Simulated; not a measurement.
fcc Ni was calculated with PBE (PAW).

Run with plane-wave cutoff 500 eV, 4×4×4 k mesh, Fermi–Dirac smearing 0.1 eV, cell of 108 sites, scalar-relativistic PAW data made under PBE.

Q: Estimate the vacancy formation energy and vacancy formation energy before relaxation that the calculation returns.

A: 
- vacancy formation energy: 1.48 eV
- vacancy formation energy before relaxation: 1.55 eV

Measured, for comparison: vacancy formation energy 1.79 eV (not corrected to a static lattice, monovacancy; as tabulated in Nandi et al. (2010), arXiv:0904.3859). Computed (rounded) less measured: vacancy formation energy -0.31 eV.

Note: energies are extrapolated to zero smearing, and mesh and cell size move such values by some hundredths of an eV or more.

Computed values are for the static lattice.
